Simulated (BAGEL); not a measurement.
**C2H3Cl (SMILES C=CCl) at B3LYP/6-31G(d) (density fitting with cc-pvqz-jkfit, spherical functions)**

Aim: the energy change on altering one bond length of C2H3Cl at B3LYP/6-31G* (density fitting with cc-pvqz-jkfit, spherical functions), from 2 runs. 

The results are computed with BAGEL 1.2.2.

2 further runs of the same task are left out: 2 set aside as unsound or not needed.

**What was measured.**

NIST CCCBDB quotes, for the gas: dipole moment 1.45 D.

The runs below are set against these values where they give the same quantity.

## (1) The system as given

C2H3Cl: 6 atoms, total charge 0, spin state singlet. SMILES: `C=CCl`. The coordinates come from a PBE0-D4/def2-TZVP relaxation.

Bond lengths: C1–C2 1.320 Å, C2–Cl3 1.721 Å, C1–H4 1.083 Å, C1–H5 1.083 Å, C2–H6 1.083 Å. Angles: C1–C2–Cl3 123.5°, C1–C2–H6 123.6°, Cl3–C2–H6 112.9°, C2–C1–H4 122.1°, C2–C1–H5 119.4°, H4–C1–H5 118.4°.

## (2) A single-point energy at B3LYP/6-31G(d) (density fitting with cc-pvqz-jkfit, spherical functions)

Input file calc.json:

```json
{ "bagel": [

{
  "title": "molecule",
  "basis": "6-31gs.json",
  "df_basis": "cc-pvqz-jkfit",
  "angstrom": true,
  "geometry": [
    { "atom": "C", "xyz": [   -0.461860,    0.202020,   -0.539180 ] },
    { "atom": "C", "xyz": [    0.378470,   -0.011560,    0.455830 ] },
    { "atom": "Cl", "xyz": [    0.897380,   -1.579540,    0.939640 ] },
    { "atom": "H", "xyz": [   -0.883050,   -0.607730,   -1.121290 ] },
    { "atom": "H", "xyz": [   -0.744690,    1.217510,   -0.788270 ] },
    { "atom": "H", "xyz": [    0.813760,    0.779300,    1.053260 ] }
  ]
},
{
  "title": "ks",
  "xc_func": "b3lyp"
},
{
  "title": "print",
  "file": "orbitals.molden",
  "orbitals": true
}

]}
```

The basis set 6-31G* is read from a file made from the Basis Set Exchange's data (not shown).

Launch:

```console
$ BAGEL_NUM_THREADS=1 BAGEL calc.json > calc.out
```

Output:

```text
* using 1 threads per process

  ===============================================================
  ===============================================================

  *** Geometry ***

  { "atom" : "C", "xyz" : [     -0.872789,      0.381762,     -1.018903 ] },
  { "atom" : "C", "xyz" : [      0.715205,     -0.021845,      0.861394 ] },
  { "atom" : "Cl", "xyz" : [      1.695802,     -2.984898,      1.775662 ] },
  { "atom" : "H", "xyz" : [     -1.668723,     -1.148443,     -2.118931 ] },
  { "atom" : "H", "xyz" : [     -1.407260,      2.300760,     -1.489614 ] },
  { "atom" : "H", "xyz" : [      1.537784,      1.472664,      1.990373 ] },

  Number of auxiliary basis functions:      513

  Since a DF basis is specified, we compute 2- and 3-index integrals:
    o Being stored without compression. Storage requirement is 0.011 GB

  Number of basis functions:       52
  Number of electrons      :       32

    * METHOD: MOLECULE                             0.23

  *** Kohn-Sham DFT ***

    * Removing 9666 points whose weight is below 1.00e-10
    * Grid points: 79770

  === Nuclear Repulsion ===
    89.2688569740

       - DIIS with orbital gradients will be used.

  === KS iteration (b3lyp / 6-31gs.json) ===
      0       -494.05858365          0.22197831           0.16
      1       -433.29794004          0.29571504           0.13
      2       -485.77987639          0.10274015           0.12
      3       -510.46322915          0.21950853           0.12
      4       -512.28016811          0.20528454           0.12
      5       -512.63732314          0.21058948           0.13
      6       -512.77308854          0.21005428           0.13
      7       -515.84729533          0.20159118           0.13
      8       -489.03201043          0.14120384           0.12
      9       -523.06536122          0.15550964           0.12
     10       -521.62442895          0.16538413           0.12
     11       -521.41099110          0.16747339           0.12
     12       -521.34280407          0.16820917           0.11
     13       -522.66414326          0.15499740           0.11
     14       -489.70731501          0.15508164           0.11
     15       -526.29687956          0.15800186           0.11
     16       -526.95518015          0.15644990           0.12
     17       -525.56802224          0.15203784           0.12
     18       -525.15827598          0.14395416           0.12
     19       -524.87071275          0.14682316           0.12
     20       -490.24739243          0.15856565           0.12
     21       -525.19853561          0.14399517           0.12
     22       -525.01724936          0.14530020           0.12
     23       -524.98384756          0.14633007           0.12
     24       -529.16678601          0.13986004           0.12
     25       -526.83228139          0.14080011           0.12
     26       -491.29020983          0.17567654           0.12
[... 6 lines of this table left out ...]
     33       -537.93477012          0.03055987           0.12
     34       -538.12519274          0.01688866           0.12
     35       -538.17891364          0.00192878           0.12
     36       -538.17977190          0.00066383           0.12
     37       -538.17986084          0.00017394           0.12
     38       -538.17986698          0.00003114           0.12
     39       -538.17986709          0.00002346           0.11
     40       -538.17986736          0.00000351           0.11
     41       -538.17986736          0.00000070           0.12
     42       -538.17986736          0.00000064           0.11
     43       -538.17986736          0.00000004           0.12
     44       -538.17986736          0.00000002           0.12
     45       -538.17986736          0.00000000           0.12
    * SCF iteration converged.

    * Permanent dipole moment:
           (    0.194864,    -0.527027,     0.187299) a.u.

    * METHOD: KS                                   5.80

    * METHOD: PRINT                                0.01

  ===============================================================
```

Run time: 6.3 s. Hardware: 1 thread of Arm Neoverse V1, shared host; peak memory 0.23 GiB.

## (3) The distorted shape at the same level

Input file job.json:

```json
{ "bagel": [

{
  "title": "molecule",
  "basis": "6-31gs.json",
  "df_basis": "cc-pvqz-jkfit",
  "angstrom": true,
  "geometry": [
    { "atom": "C", "xyz": [   -0.398662,    0.323520,   -0.451837 ] },
    { "atom": "C", "xyz": [    0.441668,    0.109940,    0.543173 ] },
    { "atom": "Cl", "xyz": [    0.960578,   -1.458040,    1.026983 ] },
    { "atom": "H", "xyz": [   -0.883050,   -0.607730,   -1.121290 ] },
    { "atom": "H", "xyz": [   -0.681492,    1.339010,   -0.700927 ] },
    { "atom": "H", "xyz": [    0.876958,    0.900800,    1.140603 ] }
  ]
},
{
  "title": "ks",
  "xc_func": "b3lyp"
},
{
  "title": "print",
  "file": "orbitals.molden",
  "orbitals": true
}

]}
```

The basis set 6-31G* is read from a file made from the Basis Set Exchange's data (not shown).

Launch:

```console
$ BAGEL_NUM_THREADS=1 BAGEL job.json > job.out
```

Output:

```text
* using 1 threads per process

  ===============================================================
  ===============================================================

  *** Geometry ***

  { "atom" : "C", "xyz" : [     -0.753362,      0.611364,     -0.853848 ] },
  { "atom" : "C", "xyz" : [      0.834632,      0.207756,      1.026448 ] },
  { "atom" : "Cl", "xyz" : [      1.815229,     -2.755296,      1.940717 ] },
  { "atom" : "H", "xyz" : [     -1.668723,     -1.148443,     -2.118931 ] },
  { "atom" : "H", "xyz" : [     -1.287833,      2.530362,     -1.324560 ] },
  { "atom" : "H", "xyz" : [      1.657210,      1.702265,      2.155427 ] },

  Number of auxiliary basis functions:      513

  Since a DF basis is specified, we compute 2- and 3-index integrals:
    o Being stored without compression. Storage requirement is 0.011 GB

  Number of basis functions:       52
  Number of electrons      :       32

    * METHOD: MOLECULE                             0.22

  *** Kohn-Sham DFT ***

    * Removing 9486 points whose weight is below 1.00e-10
    * Grid points: 79950

  === Nuclear Repulsion ===
    88.6969945380

       - DIIS with orbital gradients will be used.

  === KS iteration (b3lyp / 6-31gs.json) ===
      0       -494.16724152          0.21947827           0.18
      1       -434.06281924          0.29465865           0.13
      2       -486.08554381          0.10239755           0.11
      3       -510.48230887          0.21745996           0.11
      4       -512.46478005          0.19841446           0.11
      5       -513.13933338          0.20396228           0.11
      6       -513.38437545          0.20266811           0.11
      7       -515.99668487          0.20012205           0.11
      8       -489.30373202          0.14104270           0.11
      9       -523.34640106          0.14852873           0.12
     10       -522.61178691          0.15839517           0.11
     11       -522.69670277          0.15717108           0.12
     12       -522.19029349          0.16093262           0.11
     13       -522.68793048          0.16108390           0.11
     14       -490.01064990          0.15382500           0.11
     15       -524.16151842          0.15299094           0.12
     16       -523.98190585          0.14910844           0.12
     17       -524.29248114          0.14951204           0.11
     18       -524.35076973          0.15014890           0.11
     19       -525.52278563          0.14787340           0.11
     20       -490.41512055          0.16104818           0.11
     21       -525.23731574          0.14152932           0.11
     22       -525.96790074          0.15295008           0.11
     23       -525.69286978          0.15022405           0.11
     24       -525.88518732          0.14302996           0.11
     25       -525.84078159          0.14297848           0.11
     26       -490.10983331          0.15334311           0.11
     27       -524.56183903          0.14703167           0.12
     28       -524.47486641          0.14845531           0.11
     29       -524.44165488          0.14614130           0.12
     30       -524.55747792          0.14688104           0.12
     31       -524.91078628          0.14409460           0.12
     32       -490.04171672          0.15338886           0.11
     33       -524.59987788          0.14477053           0.11
     34       -523.96011731          0.15333662           0.11
     35       -524.44397436          0.14650470           0.11
     36       -524.66480753          0.14598627           0.11
     37       -524.66523280          0.14598918           0.11
     38       -489.99853259          0.15441818           0.12
     39       -524.88125896          0.14611103           0.12
     40       -524.86825392          0.14385167           0.12
     41       -524.21744792          0.14891397           0.12
     42       -524.52954092          0.14651652           0.12
     43       -524.60089424          0.14520076           0.12
     44       -490.02788734          0.15571537           0.12
     45       -524.81355955          0.14491252           0.12
     46       -524.85057223          0.14473951           0.12
     47       -524.93308232          0.14372336           0.12
     48       -524.94143405          0.14340882           0.11
     49       -524.73156897          0.14669205           0.12
     50       -489.96009980          0.15116435           0.12
     51       -524.18429646          0.15039689           0.12
     52       -524.02353784          0.15120362           0.12
     53       -523.92480336          0.15236327           0.12
     54       -524.22500511          0.14778251           0.12
     55       -524.20661972          0.14766990           0.12
     56       -490.06378875          0.15643673           0.11
     57       -524.85803316          0.14511440           0.11
     58       -524.97462616          0.14968927           0.11
     59       -524.93380950          0.14387236           0.11
     60       -524.54633217          0.14819677           0.11
     61       -525.00297012          0.14370860           0.11
     62       -490.06609732          0.15291546           0.12
     63       -524.20491464          0.14908107           0.12
     64       -524.15375345          0.14945218           0.12
     65       -524.17906497          0.14960320           0.12
     66       -524.11207392          0.14996496           0.12
     67       -524.58564841          0.14495776           0.12
     68       -489.84364676          0.14796262           0.12
     69       -523.85255865          0.14960035           0.12
     70       -523.17087432          0.15491960           0.12
     71       -523.23024374          0.15476025           0.12
     72       -523.43195290          0.15316361           0.12
     73       -526.44449316          0.16672820           0.12
     74       -491.01490030          0.17527168           0.12
     75       -534.69786663          0.10404423           0.11
     76       -532.73353817          0.10063300           0.11
     77       -533.99514595          0.09766665           0.11
     78       -535.18300785          0.08673534           0.11
     79       -532.71278596          0.11194556           0.11
     80       -534.84008702          0.08769169           0.11
     81       -538.12905697          0.01229480           0.12
     82       -538.14201893          0.01124628           0.12
     83       -538.16478643          0.00329743           0.11
     84       -538.16719736          0.00070687           0.11
     85       -538.16733266          0.00021549           0.11
     86       -538.16734393          0.00003971           0.11
     87       -538.16734431          0.00000974           0.11
     88       -538.16734432          0.00000483           0.11
     89       -538.16734433          0.00000214           0.11
     90       -538.16734433          0.00000049           0.12
     91       -538.16734433          0.00000006           0.11
     92       -538.16734433          0.00000003           0.12
     93       -538.16734433          0.00000001           0.12
    * SCF iteration converged.

    * Permanent dipole moment:
           (    0.185351,    -0.539727,     0.174662) a.u.

    * METHOD: KS                                  11.20

    * METHOD: PRINT                                0.01

  ===============================================================
```

It took 12 s on 1 thread of Arm Neoverse V1, shared host; peak memory 0.23 GiB.

## (4) What came out

At B3LYP/6-31G* (density fitting with cc-pvqz-jkfit, spherical functions):

```
                                                         quantity          value
                                        first shape: total energy  -538.17987 Eh
                                       first shape: dipole moment         1.51 D
                                         first shape: HOMO energy       -7.10 eV
                                         first shape: LUMO energy        0.05 eV
                                       first shape: HOMO–LUMO gap        7.14 eV
                                    distorted shape: total energy  -538.16734 Eh
                                   distorted shape: dipole moment         1.52 D
                                     distorted shape: HOMO energy       -7.11 eV
                                     distorted shape: LUMO energy        0.05 eV
                                   distorted shape: HOMO–LUMO gap        7.16 eV
energy change with the C1–H4 bond stretched from 1.083 to 1.245 Å       0.341 eV
```

What this shows: With the C1–H4 bond stretched from 1.083 to 1.245 Å the energy rises by 0.34 eV (32.9 kJ/mol). The first shape isn't relaxed at this level, so the change isn't measured from a minimum. Experiment gives 1.45 D for the dipole moment (NIST CCCBDB), so the computed value is 0.06 D (4 %) too high.
